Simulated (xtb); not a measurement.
xtb input (GFN1-xTB):

```bash
xtb mol.xyz --gfn 1 --sp --chrg -1 --uhf 0
```
mol.xyz:
```
6

C      0.11017686    -0.00298019     1.00069413
C      0.00657930    -0.64353847    -0.44488908
C     -0.02122354     0.64794511    -0.43798179
H     -0.92943803    -0.02760792     1.42083811
H      0.21074686    -1.50598837    -1.07199433
H      0.14549544     1.52503758    -1.05578336
```

Output:

```
-----------------------------------------------------------
     |                   =====================                   |
     |                           x T B                           |
     |                   =====================                   |
     |                         S. Grimme                         |
     |          Mulliken Center for Theoretical Chemistry        |
     |                    University of Bonn                     |
      -----------------------------------------------------------

   xtb is free software: you can redistribute it and/or modify it under
   the terms of the GNU Lesser General Public License as published by
   the Free Software Foundation, either version 3 of the License, or
   (at your option) any later version.

   xtb is distributed in the hope that it will be useful,
   but WITHOUT ANY WARRANTY; without even the implied warranty of
   MERCHANTABILITY or FITNESS FOR A PARTICULAR PURPOSE.  See the
   GNU Lesser General Public License for more details.

   Cite this work as:
   * C. Bannwarth, E. Caldeweyher, S. Ehlert, A. Hansen, P. Pracht,
     J. Seibert, S. Spicher, S. Grimme, WIREs Comput. Mol. Sci., 2020, 11,
     e01493. DOI: 10.1002/wcms.1493

   for GFN2-xTB:
   * C. Bannwarth, S. Ehlert and S. Grimme., J. Chem. Theory Comput., 2019,
     15, 1652-1671. DOI: 10.1021/acs.jctc.8b01176
   for GFN1-xTB:
   * S. Grimme, C. Bannwarth, P. Shushkov, J. Chem. Theory Comput., 2017,
     13, 1989-2009. DOI: 10.1021/acs.jctc.7b00118
   for GFN0-xTB:
   * P. Pracht, E. Caldeweyher, S. Ehlert, S. Grimme, ChemRxiv, 2019, preprint.
     DOI: 10.26434/chemrxiv.8326202.v1
   for GFN-FF:
   * S. Spicher and S. Grimme, Angew. Chem. Int. Ed., 2020, 59, 15665-15673.
     DOI: 10.1002/anie.202004239

   for ALPB and GBSA implicit solvation:
   * S. Ehlert, M. Stahn, S. Spicher, S. Grimme, J. Chem. Theory Comput.,
     2021, 17, 4250-4261. DOI: 10.1021/acs.jctc.1c00471

   for ddCOSMO and CPCM-X implicit solvation:
   * M. Stahn, S. Ehlert, S. Grimme, J. Phys. Chem. A,
     2023, XX, XXXX-XXXX. DOI: 10.1021/acs.jpca.3c04382

   for DFT-D4:
   * E. Caldeweyher, C. Bannwarth and S. Grimme, J. Chem. Phys., 2017,
     147, 034112. DOI: 10.1063/1.4993215
   * E. Caldeweyher, S. Ehlert, A. Hansen, H. Neugebauer, S. Spicher,
     C. Bannwarth and S. Grimme, J. Chem. Phys., 2019, 150, 154122.
     DOI: 10.1063/1.5090222
   * E. Caldeweyher, J.-M. Mewes, S. Ehlert and S. Grimme, Phys. Chem. Chem. Phys.
     2020, 22, 8499-8512. DOI: 10.1039/D0CP00502A

   for sTDA-xTB:
   * S. Grimme and C. Bannwarth, J. Chem. Phys., 2016, 145, 054103.
     DOI: 10.1063/1.4959605

   in the mass-spec context:
   * V. Asgeirsson, C. Bauer and S. Grimme, Chem. Sci., 2017, 8, 4879.
     DOI: 10.1039/c7sc00601b
   * J. Koopman and S. Grimme, ACS Omega 2019, 4, 12, 15120-15133.
     DOI: 10.1021/acsomega.9b02011

   for metadynamics refer to:
   * S. Grimme, J. Chem. Theory Comput., 2019, 155, 2847-2862
     DOI: 10.1021/acs.jctc.9b00143

   for SPH calculations refer to:
   * S. Spicher and S. Grimme, J. Chem. Theory Comput., 2021, 17, 1701-1714
     DOI: 10.1021/acs.jctc.0c01306

   for ONIOM refer to:
   * C. Plett, A. Katbashev, S. Ehlert, S. Grimme, M. Bursch,
     Phys. Chem. Chem. Phys., 2023, 25, 17860-17868. DOI: 10.1039/D3CP02178E

   for DIPRO refer to:
   * J. Kohn, N. Gildemeister, S. Grimme, D. Fazzi, A. Hansen,
     J. Chem. Phys., 2023, just accepted.

   for PTB refer to:
   * S. Grimme, M. Mueller, A. Hansen, J. Chem. Phys., 2023, 158, 124111.
     DOI: 10.1063/5.0137838

   with help from (in alphabetical order)
   P. Atkinson, C. Bannwarth, F. Bohle, G. Brandenburg, E. Caldeweyher
   M. Checinski, S. Dohm, S. Ehlert, S. Ehrlich, I. Gerasimov, C. Hölzer
   A. Katbashev, J. Kohn, J. Koopman, C. Lavigne, S. Lehtola, F. März, M. Müller,
   F. Musil, H. Neugebauer, J. Pisarek, C. Plett, P. Pracht, F. Pultar,
   J. Seibert, P. Shushkov, S. Spicher, M. Stahn, M. Steiner, T. Strunk,
   J. Stückrath, T. Rose, and J. Unsleber

   ID    Z sym.   atoms
    1    6 C      1-3
    2    1 H      4-6

           -------------------------------------------------
          |                Calculation Setup                |
           -------------------------------------------------

           -------------------------------------------------
          |                 G F N 1 - x T B                 |
           -------------------------------------------------

        Reference                      10.1021/acs.jctc.7b00118
      * Hamiltonian:
        H0-scaling (s, p, d)           1.850000    2.250000    2.000000
        zeta-weighting                 0.000000
      * Dispersion:
        s8                             2.400000
        a1                             0.630000
        a2                             5.000000
        s9                             0.000000
      * Repulsion:
        kExp                           1.500000
        rExp                           1.000000
      * Coulomb:
        alpha                          2.000000
        third order                    atomic
        anisotropic                    false
      * Halogen bond correction:
        rad-scale                      1.300000
        damping                        0.440000

          ...................................................
          :                      SETUP                      :
          :.................................................:
          :  # basis functions                  18          :
          :  # atomic orbitals                  18          :
          :  # shells                           12          :
          :  # electrons                        16          :
          :  # halogen bonds                     0          :
          :  max. iterations                   250          :
          :  Hamiltonian                  GFN1-xTB          :
          :  restarted?                      false          :
          :  GBSA solvation                  false          :
          :  PC potential                    false          :
          :  electronic temp.          300.0000000     K    :
          :  accuracy                    1.0000000          :
          :  -> integral cutoff          0.2500000E+02      :
          :  -> integral neglect         0.1000000E-07      :
          :  -> SCF convergence          0.1000000E-05 Eh   :
          :  -> wf. convergence          0.2000000E-04 e    :
          :  Broyden damping             0.4000000          :
          :  net charge                         -1          :
          :  unpaired electrons                  0          :
          ...................................................

 iter      E             dE          RMSdq      gap      omega  full diag
   1     -8.0369041 -0.803690E+01  0.103E+01    3.76       0.0  T
   2     -8.0691000 -0.321958E-01  0.589E+00    2.63       1.0  T
   3     -8.0698198 -0.719789E-03  0.103E+00    2.19       1.0  T
   4     -8.0704108 -0.591080E-03  0.475E-02    2.39       1.0  T
   5     -8.0704148 -0.399727E-05  0.106E-02    2.39       3.8  T
   6     -8.0704150 -0.170666E-06  0.153E-03    2.39      26.6  T
   7     -8.0704150 -0.432807E-08  0.410E-05    2.39     996.6  T
   8     -8.0704150 -0.408562E-12  0.243E-05    2.39    1682.4  T

   *** convergence criteria satisfied after 8 iterations ***

         #    Occupation            Energy/Eh            Energy/eV
      -------------------------------------------------------------
         1        2.0000           -0.3783097             -10.2943
         2        2.0000           -0.3325636              -9.0495
         3        2.0000           -0.3155954              -8.5878
         4        2.0000           -0.2537476              -6.9048
         5        2.0000           -0.2192740              -5.9667
         6        2.0000           -0.1654942              -4.5033
         7        2.0000           -0.1430014              -3.8913
         8        2.0000           -0.0593762              -1.6157 (HOMO)
         9                          0.0284298               0.7736 (LUMO)
        10                          0.1270372               3.4569
        11                          0.1321615               3.5963
        12                          0.1726816               4.6989
        13                          0.2075110               5.6467
       ...                                ...                  ...
        18                          1.1199159              30.4745
      -------------------------------------------------------------
                  HL-Gap            0.0878061 Eh            2.3893 eV
             Fermi-level           -0.0154732 Eh           -0.4210 eV

 SCC (total)                   0 d,  0 h,  0 min,  0.008 sec
 SCC setup                      ...        0 min,  0.000 sec (  1.069%)
 Dispersion                     ...        0 min,  0.000 sec (  0.601%)
 classical contributions        ...        0 min,  0.000 sec (  0.198%)
 integral evaluation            ...        0 min,  0.001 sec ( 10.519%)
 iterations                     ...        0 min,  0.005 sec ( 66.401%)
 molecular gradient             ...        0 min,  0.001 sec ( 19.227%)
 printout                       ...        0 min,  0.000 sec (  1.791%)

         :::::::::::::::::::::::::::::::::::::::::::::::::::::
         ::                     SUMMARY                     ::
         :::::::::::::::::::::::::::::::::::::::::::::::::::::
         :: total energy              -7.946821605636 Eh    ::
         :: gradient norm              0.044067925379 Eh/a0 ::
         :: HOMO-LUMO gap              2.389324435043 eV    ::
         ::.................................................::
         :: SCC energy                -8.070415003707 Eh    ::
         :: -> electrostatic           0.146879686074 Eh    ::
         :: repulsion energy           0.124766520865 Eh    ::
         :: dispersion energy         -0.001173122794 Eh    ::
         :: halogen bond corr.         0.000000000000 Eh    ::
         :: add. restraining           0.000000000000 Eh    ::
         :: total charge              -1.000000000000 e     ::
         :::::::::::::::::::::::::::::::::::::::::::::::::::::

           -------------------------------------------------
          |                Property Printout                |
           -------------------------------------------------

    * Orbital Energies and Occupations

         #    Occupation            Energy/Eh            Energy/eV
      -------------------------------------------------------------
         1        2.0000           -0.3783097             -10.2943
         2        2.0000           -0.3325636              -9.0495
         3        2.0000           -0.3155954              -8.5878
         4        2.0000           -0.2537476              -6.9048
         5        2.0000           -0.2192740              -5.9667
         6        2.0000           -0.1654942              -4.5033
         7        2.0000           -0.1430014              -3.8913
         8        2.0000           -0.0593762              -1.6157 (HOMO)
         9                          0.0284298               0.7736 (LUMO)
        10                          0.1270372               3.4569
        11                          0.1321615               3.5963
        12                          0.1726816               4.6989
        13                          0.2075110               5.6467
        14                          0.3242491               8.8233
        15                          0.4942588              13.4495
        16                          0.5544732              15.0880
        17                          0.6102853              16.6067
        18                          1.1199159              30.4745
      -------------------------------------------------------------
Note: The following floating-point exceptions are signalling: IEEE_DENORMAL
normal termination of xtb
                  HL-Gap            0.0878061 Eh            2.3893 eV
             Fermi-level           -0.0154732 Eh           -0.4210 eV

  Mulliken/CM5 charges         n(s)   n(p)   n(d)
     1C    -0.58674 -0.63343   1.348  3.238  0.000
     2C    -0.08639 -0.14059   1.041  3.046  0.000
     3C    -0.08639 -0.14059   1.041  3.046  0.000
     4H    -0.08980 -0.03912   1.090  0.000  0.000
     5H    -0.07533 -0.02314   1.075  0.000  0.000
     6H    -0.07533 -0.02314   1.075  0.000  0.000

Wiberg/Mayer (AO) data.
largest (>0.10) Wiberg bond orders for each atom

 ---------------------------------------------------------------------------
     #   Z sym  total        # sym  WBO       # sym  WBO       # sym  WBO
 ---------------------------------------------------------------------------
     1   6 C    2.938 --     4 H    1.039     2 C    0.919     3 C    0.919
     2   6 C    3.935 --     3 C    2.025     5 H    0.972     1 C    0.919
     3   6 C    3.935 --     2 C    2.025     6 H    0.972     1 C    0.919
     4   1 H    1.061 --     1 C    1.039
     5   1 H    1.014 --     2 C    0.972
     6   1 H    1.014 --     3 C    0.972
 ---------------------------------------------------------------------------

Topologies differ in total number of bonds
Writing topology from bond orders to xtbtopo.mol

 dipole moment from electron density (au)
     X       Y       Z
  -0.5333  -0.0028  -1.6246  total (Debye):    4.346

           -------------------------------------------------
          | TOTAL ENERGY               -7.946821605636 Eh   |
          | GRADIENT NORM               0.044067925379 Eh/α |
          | HOMO-LUMO GAP               2.389324435043 eV   |
           -------------------------------------------------

------------------------------------------------------------------------
------------------------------------------------------------------------
 total:
 SCF:
```
